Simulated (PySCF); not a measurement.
# 1,3,5-Triazine (C3H3N3): NMR shifts, spin-spin couplings and electronic excitations in gas and solvents, part 2 of 3

PySCF 2.14.0. Atoms count from 0.

## 8. Shielding tensors: wB97X-D/pcSseg-2 in chloroform

What the job is given:

```
{"job": {"kind": "nmr", "xc": "wB97X-D", "basis": "pcSseg-2", "pop": false, "solvent": "chloroform"}, "charge": 0, "multiplicity": 1}
C      0.955326    -0.065058     0.486800
N     -0.161675    -0.724007     0.766292
C     -1.101666    -0.619827    -0.164207
N     -1.001170     0.064839    -1.296057
C      0.164013     0.678236    -1.458219
N      1.180410     0.652835    -0.606021
H      1.757704    -0.118249     1.218060
H     -2.037885    -1.141238     0.017469
H      0.297437     1.253659    -2.370712
```

Method: GIAO wB97X-D/pcSseg-2 NMR shielding, non-relativistic, IEF-PCM chloroform.

The log of the run:

```text
coarse grid: 8304 points
cycle   1  E = -280.2898793198  dE =  1.350e+00  |g| = 5.446e-01  |ddm| = 2.271e+00
cycle   2  E = -280.3044544160  dE = -1.458e-02  |g| = 5.572e-01  |ddm| = 5.351e-01
cycle   3  E = -280.3602464590  dE = -5.579e-02  |g| = 3.460e-02  |ddm| = 2.791e-01
cycle   4  E = -280.3606128363  dE = -3.664e-04  |g| = 1.765e-02  |ddm| = 6.162e-02
cycle   5  E = -280.3606881511  dE = -7.531e-05  |g| = 4.142e-03  |ddm| = 2.354e-02
cycle   6  E = -280.3606946184  dE = -6.467e-06  |g| = 1.320e-03  |ddm| = 9.971e-03
final grid: 82720 points
cycle   7  E = -280.3723254046  dE = -2.022e-04  |g| = 7.496e-03  |ddm| = 4.365e-02
cycle   8  E = -280.3723280282  dE = -2.624e-06  |g| = 7.244e-03  |ddm| = 8.580e-03
cycle   9  E = -280.3723379631  dE = -9.935e-06  |g| = 7.153e-04  |ddm| = 3.840e-03
cycle  10  E = -280.3723380946  dE = -1.314e-07  |g| = 4.205e-04  |ddm| = 9.223e-04
cycle  11  E = -280.3723381386  dE = -4.407e-08  |g| = 1.229e-04  |ddm| = 3.556e-04
cycle  12  E = -280.3723381440  dE = -5.331e-09  |g| = 5.474e-05  |ddm| = 1.331e-04
cycle  13  E = -280.3723381455  dE = -1.507e-09  |g| = 1.126e-05  |ddm| = 9.454e-05
cycle  14  E = -280.3723381456  dE = -1.060e-10  |g| = 5.989e-06  |ddm| = 2.116e-05
converged SCF energy = -280.3723381456

GIAO shielding tensors (ppm)
atom      isotropic    diamagn.    paramagn.     s11        s22        s33       span
  0 C        5.515     253.337    -247.822    -99.623    -13.270    129.437    229.060
  1 N      -50.258     323.817    -374.075   -237.065   -186.807    273.097    510.162
  2 C        5.515     253.000    -247.485    -99.621    -13.275    129.441    229.061
  3 N      -50.208     322.699    -372.907   -236.929   -186.843    273.147    510.075
  4 C        5.521     252.300    -246.779    -99.580    -13.287    129.430    229.010
  5 N      -50.199     323.044    -373.243   -236.920   -186.811    273.134    510.054
  6 H       22.144      30.330      -8.187     17.843     22.490     26.098      8.255
  7 H       22.144      29.975      -7.831     17.842     22.492     26.098      8.256
  8 H       22.144      29.227      -7.084     17.839     22.495     26.098      8.260
```

It took 17 s on 1 thread of AMD EPYC 9R45, shared host; peak memory 1.1 GiB.

This run: δ C0 181.6, N1 314.8, H6 9.47 ppm (means over like atoms).

## 9. Spin-spin couplings: B3LYP/pcJ-2

Settings changed since step 8:

```diff
@@ -1,2 +1,2 @@
-{"job": {"kind": "nmr", "xc": "wB97X-D", "basis": "pcSseg-2", "pop": false, "solvent": "chloroform"}, "charge": 0, "multiplicity": 1}
+{"job": {"kind": "j", "xc": "B3LYP", "basis": "pcJ-2", "full": true}, "charge": 0, "multiplicity": 1}
 C      0.955326    -0.065058     0.486800
```

With the program's defaults for keys left out, this is: B3LYP/pcJ-2 indirect spin-spin coupling, non-relativistic, gas phase.

The log of the run:

```text
coarse grid: 8304 points
cycle   1  E = -280.4272496376  dE =  1.136e+00  |g| = 4.820e-01  |ddm| = 2.227e+00
cycle   2  E = -280.3681738749  dE =  5.908e-02  |g| = 7.365e-01  |ddm| = 6.629e-01
cycle   3  E = -280.4751563203  dE = -1.070e-01  |g| = 4.818e-02  |ddm| = 3.652e-01
cycle   4  E = -280.4755645089  dE = -4.082e-04  |g| = 1.151e-02  |ddm| = 3.061e-02
cycle   5  E = -280.4755871927  dE = -2.268e-05  |g| = 1.307e-03  |ddm| = 5.300e-03
cycle   6  E = -280.4755874316  dE = -2.388e-07  |g| = 9.104e-04  |ddm| = 1.521e-03
final grid: 82720 points
cycle   7  E = -280.4820616324  dE = -1.381e-04  |g| = 4.821e-03  |ddm| = 4.658e-02
cycle   8  E = -280.4820595071  dE =  2.125e-06  |g| = 5.415e-03  |ddm| = 5.743e-03
cycle   9  E = -280.4820652938  dE = -5.787e-06  |g| = 1.338e-03  |ddm| = 3.643e-03
cycle  10  E = -280.4820655882  dE = -2.945e-07  |g| = 6.209e-04  |ddm| = 9.473e-04
cycle  11  E = -280.4820656681  dE = -7.987e-08  |g| = 2.124e-04  |ddm| = 4.272e-04
cycle  12  E = -280.4820656776  dE = -9.463e-09  |g| = 3.340e-05  |ddm| = 1.190e-04
cycle  13  E = -280.4820656778  dE = -2.265e-10  |g| = 5.608e-06  |ddm| = 1.957e-05
converged SCF energy = -280.4820656778

Indirect spin-spin couplings (Hz)
  i      j    bonds     total        FC       PSO       DSO        SD
  0 C    1 N    1      5.130    -0.435     6.246    -0.095    -0.587
  0 C    2 C    2     -5.600    -5.076     0.283    -0.024    -0.784
  0 C    3 N    3     -6.944    -4.922    -0.647     0.015    -1.390
  0 C    4 C    2     -5.600    -5.075     0.283    -0.024    -0.784
  0 C    5 N    1      5.144    -0.420     6.244    -0.095    -0.586
  0 C    6 H    1    213.531   212.783    -0.720     1.004     0.464
  0 C    7 H    3      8.868     9.066     0.523    -0.637    -0.084
  0 C    8 H    3      8.876     9.074     0.523    -0.637    -0.084
  1 N    2 C    1      5.135    -0.427     6.243    -0.095    -0.586
  1 N    3 N    2      0.265    -0.051     0.421    -0.014    -0.091
  1 N    4 C    3     -6.944    -4.924    -0.646     0.015    -1.390
  1 N    5 N    2      0.264    -0.051     0.421    -0.014    -0.091
  1 N    6 H    2    -16.259   -17.169     0.877     0.136    -0.103
  1 N    7 H    2    -16.259   -17.169     0.877     0.136    -0.103
  1 N    8 H    4      0.618     0.554    -0.297     0.234     0.126
  2 C    3 N    1      5.133    -0.432     6.246    -0.095    -0.587
  2 C    4 C    2     -5.601    -5.076     0.283    -0.024    -0.784
  2 C    5 N    3     -6.944    -4.922    -0.647     0.015    -1.390
  2 C    6 H    3      8.871     9.069     0.523    -0.637    -0.084
  2 C    7 H    1    213.505   212.757    -0.720     1.005     0.464
  2 C    8 H    3      8.870     9.069     0.523    -0.637    -0.084
  3 N    4 C    1      5.142    -0.421     6.243    -0.095    -0.586
  3 N    5 N    2      0.264    -0.052     0.421    -0.014    -0.091
  3 N    6 H    4      0.618     0.554    -0.297     0.234     0.126
  3 N    7 H    2    -16.251   -17.162     0.877     0.136    -0.103
  3 N    8 H    2    -16.253   -17.163     0.877     0.136    -0.103
  4 C    5 N    1      5.132    -0.431     6.245    -0.095    -0.587
  4 C    6 H    3      8.866     9.064     0.523    -0.637    -0.084
  4 C    7 H    3      8.870     9.068     0.523    -0.637    -0.084
  4 C    8 H    1    213.468   212.719    -0.719     1.005     0.464
  5 N    6 H    2    -16.252   -17.162     0.877     0.136    -0.103
  5 N    7 H    4      0.618     0.554    -0.297     0.234     0.126
  5 N    8 H    2    -16.261   -17.171     0.877     0.136    -0.103
  6 H    7 H    4      0.864     0.863     2.181    -2.207     0.027
  6 H    8 H    4      0.867     0.866     2.181    -2.207     0.027
  7 H    8 H    4      0.867     0.866     2.181    -2.207     0.027
```

Run time: 43 s. Hardware: 1 thread of AMD EPYC 9R45, shared host; peak memory 1.4 GiB.

A choice of the couplings up to four bonds, sorted by the number of bonds, with means over like pairs; isotopes 13C, 1H, 15N:

| pair | bonds | J (Hz) | Fermi contact (Hz) | dihedral (°) | measured size |
| --- | --- | --- | --- | --- | --- |
| C0–H6 | 1 | 213.5 | 212.8 | – | 207.5 |
| C0–N1 | 1 | 5.1 | -0.4 | – | – |
| N1–H6 | 2 | -16.3 | -17.2 | – | – |
| C0–C2 | 2 | -5.6 | -5.1 | – | – |
| C0–H7 | 3 | 8.9 | 9.1 | -180 | 8.0 |
| C0–N3 | 3 | -6.9 | -4.9 | – | – |

Measured values: liquid or solution; F. J. Weigert, PhD thesis, Caltech 1968 (Carbon-13 magnetic resonance spectroscopy).

Quadrupole couplings from the field gradients of the same density:

| atom | isotope | eQq/h (MHz) | η |
| --- | --- | --- | --- |
| N1 | 14N | -5.011 | 0.46 |
| N5 | 14N | -5.009 | 0.46 |
| N3 | 14N | -5.009 | 0.46 |

Shifts (PBE0/pcSseg-2, unscaled) and these couplings together give the proton spectrum at 400 MHz below.

1H NMR δ 9.41 (s, 3H).

## 10. Indirect couplings: PBE0/pcJ-2

Settings changed since step 9:

```diff
@@ -1,2 +1,2 @@
-{"job": {"kind": "j", "xc": "B3LYP", "basis": "pcJ-2", "full": true}, "charge": 0, "multiplicity": 1}
+{"job": {"kind": "j", "xc": "PBE0", "basis": "pcJ-2", "full": true}, "charge": 0, "multiplicity": 1}
 C      0.955326    -0.065058     0.486800
```

Level: PBE0/pcJ-2 indirect spin-spin coupling, non-relativistic, gas phase.

The log of the run:

```text
coarse grid: 8304 points
cycle   1  E = -280.1161078571  dE =  1.183e+00  |g| = 4.424e-01  |ddm| = 2.215e+00
cycle   2  E = -280.0812617157  dE =  3.485e-02  |g| = 6.250e-01  |ddm| = 5.549e-01
cycle   3  E = -280.1573800652  dE = -7.612e-02  |g| = 3.855e-02  |ddm| = 2.975e-01
cycle   4  E = -280.1576222383  dE = -2.422e-04  |g| = 1.187e-02  |ddm| = 2.593e-02
cycle   5  E = -280.1576456360  dE = -2.340e-05  |g| = 2.682e-03  |ddm| = 6.932e-03
cycle   6  E = -280.1576472960  dE = -1.660e-06  |g| = 7.528e-04  |ddm| = 2.401e-03
final grid: 82720 points
cycle   7  E = -280.1564678095  dE = -1.407e-04  |g| = 6.241e-03  |ddm| = 3.867e-02
cycle   8  E = -280.1564672356  dE =  5.739e-07  |g| = 6.055e-03  |ddm| = 7.304e-03
cycle   9  E = -280.1564746881  dE = -7.453e-06  |g| = 1.229e-03  |ddm| = 4.085e-03
cycle  10  E = -280.1564749361  dE = -2.480e-07  |g| = 5.382e-04  |ddm| = 7.335e-04
cycle  11  E = -280.1564749939  dE = -5.784e-08  |g| = 9.895e-05  |ddm| = 2.764e-04
cycle  12  E = -280.1564749954  dE = -1.418e-09  |g| = 5.392e-05  |ddm| = 7.876e-05
cycle  13  E = -280.1564749960  dE = -6.627e-10  |g| = 7.887e-06  |ddm| = 3.187e-05
converged SCF energy = -280.1564749960

Indirect spin-spin couplings (Hz)
  i      j    bonds     total        FC       PSO       DSO        SD
  0 C    1 N    1      5.238    -0.079     6.104    -0.095    -0.691
  0 C    2 C    2     -6.622    -5.932     0.290    -0.024    -0.957
  0 C    3 N    3     -7.048    -4.912    -0.641     0.015    -1.511
  0 C    4 C    2     -6.620    -5.930     0.290    -0.024    -0.957
  0 C    5 N    1      5.252    -0.064     6.103    -0.095    -0.691
  0 C    6 H    1    202.349   201.686    -0.799     1.016     0.446
  0 C    7 H    3      8.782     8.995     0.522    -0.637    -0.099
  0 C    8 H    3      8.789     9.003     0.522    -0.637    -0.099
  1 N    2 C    1      5.244    -0.072     6.102    -0.095    -0.691
  1 N    3 N    2      0.122    -0.099     0.415    -0.014    -0.180
  1 N    4 C    3     -7.048    -4.913    -0.640     0.015    -1.510
  1 N    5 N    2      0.122    -0.099     0.415    -0.014    -0.180
  1 N    6 H    2    -15.227   -16.126     0.877     0.135    -0.114
  1 N    7 H    2    -15.228   -16.126     0.877     0.135    -0.114
  1 N    8 H    4      0.694     0.634    -0.298     0.234     0.124
  2 C    3 N    1      5.241    -0.077     6.104    -0.095    -0.691
  2 C    4 C    2     -6.624    -5.934     0.290    -0.024    -0.957
  2 C    5 N    3     -7.047    -4.912    -0.640     0.015    -1.510
  2 C    6 H    3      8.784     8.997     0.522    -0.637    -0.099
  2 C    7 H    1    202.327   201.664    -0.799     1.017     0.446
  2 C    8 H    3      8.783     8.996     0.522    -0.637    -0.099
  3 N    4 C    1      5.249    -0.066     6.101    -0.095    -0.691
  3 N    5 N    2      0.122    -0.100     0.416    -0.014    -0.180
  3 N    6 H    4      0.694     0.634    -0.298     0.234     0.123
  3 N    7 H    2    -15.220   -16.119     0.877     0.135    -0.114
  3 N    8 H    2    -15.222   -16.120     0.877     0.135    -0.114
  4 C    5 N    1      5.240    -0.077     6.103    -0.095    -0.691
  4 C    6 H    3      8.779     8.992     0.522    -0.637    -0.099
  4 C    7 H    3      8.783     8.996     0.522    -0.637    -0.099
  4 C    8 H    1    202.288   201.624    -0.798     1.017     0.445
  5 N    6 H    2    -15.221   -16.120     0.877     0.135    -0.114
  5 N    7 H    4      0.694     0.634    -0.298     0.234     0.123
  5 N    8 H    2    -15.231   -16.129     0.877     0.135    -0.114
  6 H    7 H    4      0.707     0.699     2.179    -2.205     0.034
  6 H    8 H    4      0.709     0.701     2.179    -2.205     0.034
  7 H    8 H    4      0.710     0.701     2.179    -2.205     0.034
```

It took 40 s on 1 thread of AMD EPYC 9R45, shared host; peak memory 1.4 GiB.

In short: J(C0,H6) 202.3 Hz, J(N1,H6) -15.2 Hz, J(C0,H7) 8.8 Hz (means over like pairs).

## 11. J couplings: B97-2/pcJ-2

Settings changed since step 10:

```diff
@@ -1,2 +1,2 @@
-{"job": {"kind": "j", "xc": "PBE0", "basis": "pcJ-2", "full": true}, "charge": 0, "multiplicity": 1}
+{"job": {"kind": "j", "xc": "B97-2", "basis": "pcJ-2", "full": true}, "charge": 0, "multiplicity": 1}
 C      0.955326    -0.065058     0.486800
```

Level: B97-2/pcJ-2 indirect spin-spin coupling, non-relativistic, gas phase.

The log of the run:

```text
coarse grid: 8304 points
cycle   1  E = -280.3373678601  dE =  1.151e+00  |g| = 4.571e-01  |ddm| = 2.218e+00
cycle   2  E = -280.2924584518  dE =  4.491e-02  |g| = 6.692e-01  |ddm| = 5.953e-01
cycle   3  E = -280.3812279682  dE = -8.877e-02  |g| = 3.893e-02  |ddm| = 3.291e-01
cycle   4  E = -280.3814818077  dE = -2.538e-04  |g| = 1.084e-02  |ddm| = 2.588e-02
cycle   5  E = -280.3815010632  dE = -1.926e-05  |g| = 1.962e-03  |ddm| = 5.666e-03
cycle   6  E = -280.3815018531  dE = -7.899e-07  |g| = 8.136e-04  |ddm| = 1.967e-03
final grid: 82720 points
cycle   7  E = -280.3756469540  dE = -1.621e-04  |g| = 3.122e-03  |ddm| = 3.903e-02
cycle   8  E = -280.3756470326  dE = -7.864e-08  |g| = 1.842e-03  |ddm| = 2.149e-03
cycle   9  E = -280.3756471609  dE = -1.283e-07  |g| = 1.627e-03  |ddm| = 1.889e-03
cycle  10  E = -280.3756477263  dE = -5.654e-07  |g| = 3.835e-04  |ddm| = 1.022e-03
cycle  11  E = -280.3756477593  dE = -3.301e-08  |g| = 7.808e-05  |ddm| = 2.488e-04
cycle  12  E = -280.3756477604  dE = -1.098e-09  |g| = 1.810e-05  |ddm| = 4.272e-05
cycle  13  E = -280.3756477605  dE = -7.935e-11  |g| = 3.409e-06  |ddm| = 1.295e-05
converged SCF energy = -280.3756477605

Indirect spin-spin couplings (Hz)
  i      j    bonds     total        FC       PSO       DSO        SD
  0 C    1 N    1      4.976    -0.333     5.944    -0.095    -0.539
  0 C    2 C    2     -6.281    -5.833     0.261    -0.024    -0.685
  0 C    3 N    3     -6.892    -5.070    -0.599     0.015    -1.238
  0 C    4 C    2     -6.289    -5.841     0.261    -0.024    -0.685
  0 C    5 N    1      4.991    -0.318     5.943    -0.095    -0.539
  0 C    6 H    1    194.898   194.185    -0.781     1.014     0.480
  0 C    7 H    3      8.385     8.564     0.525    -0.637    -0.067
  0 C    8 H    3      8.390     8.569     0.525    -0.637    -0.067
  1 N    2 C    1      4.981    -0.326     5.942    -0.095    -0.539
  1 N    3 N    2      0.197    -0.117     0.399    -0.014    -0.072
  1 N    4 C    3     -6.891    -5.071    -0.598     0.015    -1.238
  1 N    5 N    2      0.197    -0.116     0.399    -0.014    -0.072
  1 N    6 H    2    -14.802   -15.719     0.860     0.136    -0.078
  1 N    7 H    2    -14.801   -15.718     0.860     0.135    -0.078
  1 N    8 H    4      0.643     0.584    -0.297     0.234     0.123
  2 C    3 N    1      4.979    -0.330     5.944    -0.095    -0.539
  2 C    4 C    2     -6.297    -5.849     0.261    -0.024    -0.685
  2 C    5 N    3     -6.891    -5.070    -0.599     0.015    -1.238
  2 C    6 H    3      8.387     8.566     0.525    -0.637    -0.067
  2 C    7 H    1    194.874   194.161    -0.780     1.014     0.479
  2 C    8 H    3      8.384     8.562     0.525    -0.637    -0.067
  3 N    4 C    1      4.987    -0.320     5.941    -0.095    -0.539
  3 N    5 N    2      0.197    -0.117     0.400    -0.014    -0.072
  3 N    6 H    4      0.642     0.583    -0.297     0.234     0.123
  3 N    7 H    2    -14.796   -15.713     0.860     0.135    -0.078
  3 N    8 H    2    -14.797   -15.714     0.860     0.135    -0.078
  4 C    5 N    1      4.976    -0.332     5.943    -0.095    -0.540
  4 C    6 H    3      8.380     8.558     0.525    -0.637    -0.067
  4 C    7 H    3      8.384     8.562     0.525    -0.637    -0.067
  4 C    8 H    1    194.835   194.123    -0.780     1.014     0.478
  5 N    6 H    2    -14.795   -15.712     0.860     0.135    -0.078
  5 N    7 H    4      0.643     0.584    -0.297     0.234     0.123
  5 N    8 H    2    -14.805   -15.721     0.860     0.135    -0.078
  6 H    7 H    4      0.734     0.729     2.182    -2.207     0.031
  6 H    8 H    4      0.736     0.731     2.182    -2.207     0.031
  7 H    8 H    4      0.736     0.730     2.182    -2.207     0.031
```

Run time: 39 s. Hardware: 1 thread of AMD EPYC 9R45, shared host; peak memory 1.4 GiB.

Key values: J(C0,H6) 194.9 Hz, J(N1,H6) -14.8 Hz, J(C0,H7) 8.4 Hz (means over like pairs).

[end of part 2 of 3]
